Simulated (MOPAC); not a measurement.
Job for MOPAC: PM7 on LiH, a point of a bond scan (R = 4.295 Å).

```
PM7 1SCF PRECISE CHARGE=0 THREADS=1
HLi

Li    -0.00000000 1    -0.00000000 1    -0.39767504 1
H      0.00000000 1     0.00000000 1     3.89721539 1
```

Output:

```
*******************************************************************************
 **                                                                           **
 **                              MOPAC v23.2.5                                **
 **                                                                           **
 *******************************************************************************
 ** MOPAC's Digital Object Identifier: https://doi.org/10.5281/zenodo.6511958 **
 **                                                                           **
 ** Please cite the open-source release paper for use of this MOPAC version:  **
 ** J. E. Moussa and J. J. P. Stewart (2026)                                  **
 ** MOPAC: An open-source semiempirical molecular orbital program             **
 ** J. Open Source Softw., 11(119), 8025, https://doi.org/10.21105/joss.08025 **
 *******************************************************************************

                              PM7 CALCULATION RESULTS

 *******************************************************************************
 *  PM7        - The PM7 Hamiltonian to be used
 *
 *
 *
 *                 CHARGE ON SYSTEM = 0
 *
 *
 *
 *  PRECISE    - TIGHTER CRITERIA TO BE USED
 *  1SCF       - DO 1 SCF AND THEN STOP
 *  THREADS=1  - MULTI-THREADING NOT USED
 *  T=         - A TIME OF 172800.0 SECONDS REQUESTED
 *  DUMP=N     - RESTART FILE WRITTEN EVERY 7200.0 SECONDS REQUESTED
 *******************************************************************************
PM7 1SCF PRECISE CHARGE=0 THREADS=1
 HLi

   ATOM   CHEMICAL          X               Y               Z
  NUMBER   SYMBOL      (ANGSTROMS)     (ANGSTROMS)     (ANGSTROMS)

     1      Li         -0.00000000  *  -0.00000000  *  -0.39767504  *
     2       H          0.00000000  *   0.00000000  *   3.89721539  *



          CARTESIAN COORDINATES

    NO.       ATOM           X           Y           Z

     1        Li         -0.0000     -0.0000     -0.3977
     2         H          0.0000      0.0000      3.8972

 General Reference for PM7:
 "Optimization of Parameters for Semiempirical Methods VI: More Modifications to the
 NDDO Approximations and Re-optimization of Parameters", J. J. P. Stewart, J. Mol. Mod., 1:32, 19 (2013)
 https://link.springer.com/article/10.1007/s00894-012-1667-x

           Empirical Formula: H Li  =     2 atoms



      MOLECULAR POINT GROUP   :   C*v


      RHF CALCULATION, NO. OF DOUBLY OCCUPIED LEVELS = 1



 ALL CONVERGERS ARE NOW FORCED ON
 SHIFT=10, PULAY ON, CAMP-KING ON
 AND ITERATION COUNTER RESET



 -------------------------------------------------------------------------------
 PM7 1SCF PRECISE CHARGE=0 THREADS=1
 HLi



     1SCF WAS SPECIFIED, SO BFGS WAS NOT USED
     SCF FIELD WAS ACHIEVED


                              PM7 CALCULATION
                                                       MOPAC v23.2.5 Linux




          FINAL HEAT OF FORMATION =        161.60262 KCAL/MOL =     676.14537 KJ/MOL


          COSMO AREA              =         78.93 SQUARE ANGSTROMS
          COSMO VOLUME            =         52.86 CUBIC ANGSTROMS

          IONIZATION POTENTIAL    =          3.363939 EV
          HOMO LUMO ENERGIES (EV) =         -3.364  0.224
          NO. OF FILLED LEVELS    =          1
          MOLECULAR WEIGHT        =          7.9479         POINT GROUP:  C*v

          MOLECULAR DIMENSIONS (Angstroms)

            Atom       Atom       Distance
            H     2   Li     1     4.29489
            H     2   Li     1     0.00000
           Li     1    H     2     0.00000


          SCF CALCULATIONS        =          1





   ATOM   CHEMICAL          X               Y               Z
  NUMBER   SYMBOL      (ANGSTROMS)     (ANGSTROMS)     (ANGSTROMS)

     1      Li         -0.00000000  *  -0.00000000  *  -0.39767504  *
     2       H          0.00000000  *   0.00000000  *   3.89721539  *

                             CARTESIAN COORDINATES

   1   Li       -0.000000000    -0.000000000    -0.397675040
   2    H        0.000000000     0.000000000     3.897215390


           Empirical Formula: H Li  =     2 atoms



      MOLECULAR POINT GROUP   :   C*v


                  EIGENVALUES
  -3.36394   0.22373   7.39544   7.39544   7.39751


              NET ATOMIC CHARGES AND DIPOLE CONTRIBUTIONS

  ATOM NO.   TYPE          CHARGE      No. of ELECS.   s-Pop       p-Pop
    1         Li           0.430768        0.5692     0.56923     0.00000
    2          H          -0.430768        1.4308     1.43077
 DIPOLE           X         Y         Z       TOTAL
 POINT-CHG.     0.000     0.000    -8.886     8.886
 HYBRID        -0.000     0.000    -0.000     0.000
 SUM           -0.000     0.000    -8.887     8.887


          ATOMIC ORBITAL ELECTRON POPULATIONS

     Atom    s        px        py        pz
    1 Li   0.56923   0.00000   0.00000   0.00000
    2  H   1.43077

 **********************
 *                    *
 * JOB ENDED NORMALLY *
 *                    *
 **********************




 == MOPAC DONE ==
```

The run finished.

Cost: very roughly 0.08 core-seconds.
